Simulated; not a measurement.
**H₂S (triplet): correlated methods under varied settings at distance H1–H2 along a hydrogen transfer = 0.898 Å**

Aim: run H₂S (triplet) at one geometry under a spread of methods and options, and see what each costs and gives.

Method: the settings change from run to run; program: unnamed code, Gaussian basis.

5 further runs of the same task are left out: 4 that didn't finish, 1 set aside as unsound or not needed.

### 1 The geometry

The geometry derives from fragments relaxed apart (PBE0/def2-TZVP) and kept rigid, so it is no stationary point. A hydrogen atom is moved between rigid fragments.

3 atoms, charge 0, spin multiplicity 3.

Atoms are counted from 1 here; the program's logs count them from 0.

Bond lengths: H2–S3 1.494 Å.

### 2 HF/cc-pVDZ

The input, in.yaml:

```yaml
crystal:
  periodic: [false, false, false]
  atoms:
    - {symbol: H, position_ang: [0.000000, 0.000000, -1.096667]}
    - {symbol: H, position_ang: [0.000000, 0.000000, -0.198667]}
    - {symbol: S, position_ang: [0.000000, 0.000000, 1.295333]}
basis:
  gaussian: {orbitals: cc-pVDZ}
magnetization: {spin_polarized: false, initial_magnetization: 2}
hamiltonian: {xc: hf}
output: {forces: true, orbitals: {seedname: orbitals}}
```

On the command line:

```sh
$ dft run in.yaml --threads 1 --pin off --events-out ev --progress --plain --max-ram 2393MiB
```

What it wrote:

```text
Functional definition: HF
  name "HF"
  cite "Fock, Z. Phys. 61, 126 (1930) doi:10.1007/BF01340294"
  parent pbe
  exchange = exact_x
  correlation = 0
278 factors; integrals over basis functions are off by at most 1.5e-3 eV
mean field evaluation 1: about -10845.1788 eV, gradient 6.7e0 eV
mean field evaluation 2: about -10845.1890 eV, gradient 6.7e0 eV
mean field evaluation 4: about -10845.4529 eV, gradient 5.2e-1 eV
mean field evaluation 8: about -10845.4557 eV, gradient 1.4e-3 eV
mean field evaluation 16: about -10844.2525 eV, gradient 5.9e-1 eV
mean field -10845.45566613 eV, -398.5631444163 hartree, gradient 6.2e-5 eV, S^2 2.000000; 0 other end points of the search recorded, 0 dependent functions left out
the calculation of the forces begins
reference -10845.45566613 eV, -398.5631444163 hartree; 10, 8 occupied and 18, 20 virtual orbitals, 278 factors
Total energy: -10845.45566613 eV, -398.5631444163 hartree
Atom 0 at     0.000000     0.000000    -1.096667 Å, force    -0.000000     0.000000     0.443977 eV/Å
Atom 1 at     0.000000     0.000000    -0.198667 Å, force    -0.000000     0.000000    -2.706835 eV/Å
Atom 2 at     0.000000     0.000000     1.295333 Å, force     0.000000    -0.000000     2.262858 eV/Å
Dipole moment:    -0.000000    -0.000000    -0.134120 e Å
```

It took 0.21 s on 1 thread of Arm Neoverse V1, shared host.

### 3 BCCD(T) on ROHF/6-31G*

Changes to in.yaml since step 2:

```diff
@@ -7,5 +7,4 @@
 basis:
-  gaussian: {orbitals: cc-pVDZ}
+  gaussian: {orbitals: "6-31G*", fitting: {mean_field: def2-universal-jkfit}}
 magnetization: {spin_polarized: false, initial_magnetization: 2}
-hamiltonian: {xc: hf}
-output: {forces: true, orbitals: {seedname: orbitals}}
+correlation: {method: bccd_t, electrons: all}
```

Launched as before.

What it wrote, shortened:

```text
Functional definition: HF
  name "HF"
  cite "Fock, Z. Phys. 61, 126 (1930) doi:10.1007/BF01340294"
  parent pbe
[...]
164 factors; integrals over basis functions are off by at most 9.2e-2 eV
[...]
mean field -10844.74538424 eV, -398.5370420385 hartree, gradient 7.5e-7 eV, S^2 2.000000; 6 other end points of the search recorded, 0 dependent functions left out
determinant -10844.74538424 eV, -398.5370420385 hartree, with singles and doubles -10848.77957974 eV, -398.6852959885 hartree
determinant -10843.48670703 eV, -398.4907865042 hartree, with singles and doubles -10847.26228743 eV, -398.6295365247 hartree
reference -10844.74538424 eV, -398.5370420385 hartree; 10, 8 occupied and 13, 15 virtual orbitals, 164 factors
second order -3.23788160 eV of doubles, -0.17202410 eV of singles
cycle   1  -4.03898538 eV  change   -4.8e-3 eV  update   4.1e-3
[...]
cycle   7  -4.03541455 eV  change   -1.4e-5 eV  update   1.5e-5
perturbative correction -0.07040099 eV, -0.0025871886 hartree
Total energy: -10848.85119979 eV, -398.6879279767 hartree
```

Run time: 0.97 s. Hardware: 1 thread of Arm Neoverse V1, shared host.

From the report: correlation -4.1058 eV; largest double amplitude 0.08.

### 4 MP2 on UHF/6-31++G**

The input, in.yaml:

```yaml
crystal:
  periodic: [false, false, false]
  atoms:
    - {symbol: H, position_ang: [0.000000, 0.000000, -1.096667]}
    - {symbol: H, position_ang: [0.000000, 0.000000, -0.198667]}
    - {symbol: S, position_ang: [0.000000, 0.000000, 1.295333]}
basis:
  gaussian: {orbitals: "6-31++G**"}
magnetization: {spin_polarized: true, initial_magnetization: 2}
correlation: {method: mp2, electrons: all}
scf: {lower_state_search: off}
output: {forces: true}
```

Launched as before.

What it wrote, shortened:

```text
Functional definition: HF
  name "HF"
  cite "Fock, Z. Phys. 61, 126 (1930) doi:10.1007/BF01340294"
  parent pbe
[...]
308 factors; integrals over basis functions are off by at most 1.2e-3 eV
[...]
mean field -10845.24376046 eV, -398.5553570266 hartree, gradient 2.8e-6 eV, S^2 2.036766; 0 other end points of the search recorded, 0 dependent functions left out
reference -10845.24376046 eV, -398.5553570266 hartree; 10, 8 occupied and 25, 27 virtual orbitals, 308 factors
second order -3.41693977 eV of doubles, -0.00000000 eV of singles
[...]
Total energy: -10848.66070023 eV, -398.6809272469 hartree
Atom 0 at     0.000000     0.000000    -1.096667 Å, force     0.000000     0.000000     0.411493 eV/Å
Atom 1 at     0.000000     0.000000    -0.198667 Å, force    -0.000000    -0.000000    -2.177524 eV/Å
Atom 2 at     0.000000     0.000000     1.295333 Å, force     0.000000     0.000000     1.766031 eV/Å
Dipole moment:    -0.000000    -0.000000    -0.148633 e Å
Checks for a lower state left out: starts, cluster_reference, orbital_swaps, neighbouring_geometries, increment
```

It took 0.36 s on 1 thread of Arm Neoverse V1, shared host.

From the report: ⟨S²⟩ of the determinant 2.037 (pure triplet: 2.00).

### 5 BCCD/6-31G*

The input, in.yaml:

```yaml
crystal:
  periodic: [false, false, false]
  atoms:
    - {symbol: H, position_ang: [0.000000, 0.000000, -1.096667]}
    - {symbol: H, position_ang: [0.000000, 0.000000, -0.198667]}
    - {symbol: S, position_ang: [0.000000, 0.000000, 1.295333]}
basis:
  gaussian: {orbitals: "6-31G*"}
magnetization: {spin_polarized: false, initial_magnetization: 2}
hamiltonian: {xc: {name: r2SCAN}}
correlation: {method: bccd, electrons: outside_noble_gas}
accuracy: high
scf: {omitted_lower_state_checks: [cluster_reference]}
output: {forces: true}
```

Same command.

What it wrote, shortened:

```text
Functional definition: r2SCAN
  name "r2SCAN"
  cite "Furness, Kaplan, Ning, Perdew & Sun, J. Phys. Chem. Lett. 11, 8208 (2020) doi:10.1021/acs.jpclett.0c02405"
  cite "Furness, Kaplan, Ning, Perdew & Sun, J. Phys. Chem. Lett. 11, 9248 (2020) doi:10.1021/acs.jpclett.0c03077"
  parent r2scan
[...]
370 factors; integrals over basis functions are off by at most 2.9e-9 eV
[...]
mean field -10862.69061246 eV, -399.1965170117 hartree, gradient 2.3e-8 eV, S^2 2.000000; 9 other end points of the search recorded, 0 dependent functions left out
5 core orbitals not correlated: weight in the atoms' cores, before any rotation towards them, 1.000 or more for the frozen orbitals, at most 0.000 for the correlated occupied ones
reference -10844.64137820 eV, -398.5332198868 hartree; 5, 3 occupied and 13, 15 virtual orbitals, 370 factors
second order -3.01438327 eV of doubles, -0.22992441 eV of singles
cycle   1  -3.70070620 eV  change   -4.5e-1 eV  update   4.7e-2
[...]
cycle  20  -3.84452837 eV  change  -7.6e-10 eV  update  5.2e-10
[...]
Total energy: -10848.48590657 eV, -398.6745036986 hartree
Atom 0 at     0.000000     0.000000    -1.096667 Å, force     0.000000    -0.000000     0.026210 eV/Å
Atom 1 at     0.000000     0.000000    -0.198667 Å, force     0.000000     0.000000    -2.336222 eV/Å
Atom 2 at     0.000000     0.000000     1.295333 Å, force     0.000000    -0.000000     2.310013 eV/Å
Dipole moment:     0.000000     0.000000    -0.154974 e Å
Checks for a lower state left out: cluster_reference
```

Wall time 12 s (1 thread of Arm Neoverse V1, shared host).

From the report: correlation -3.8445 eV; largest double amplitude 0.08.

### 6 All runs side by side

```csv
level,correlated,functions,energy (eV),time
HF/cc-pVDZ,,28,-10845.4557,0.21 s
BCCD(T) on ROHF/6-31G*,all,23,-10848.8512,0.97 s
MP2 on UHF/6-31++G**,all,35,-10848.6607,0.36 s
BCCD/6-31G* (on r2SCAN orbitals),outside noble gas,23,-10848.4859,12 s
```

### 7 What came out

```
quantity                                   value
    runs                                       4
quickest                      HF/cc-pVDZ, 0.21 s
 slowest  BCCD/6-31G* (on r2SCAN orbitals), 12 s
```

**Reading.** Total energies in different bases, with other cores or another treatment of relativity can't be set against each other. BCCD/6-31G* (on r2SCAN orbitals) took 57 times as long as HF/cc-pVDZ; the jobs differ in more than the method.
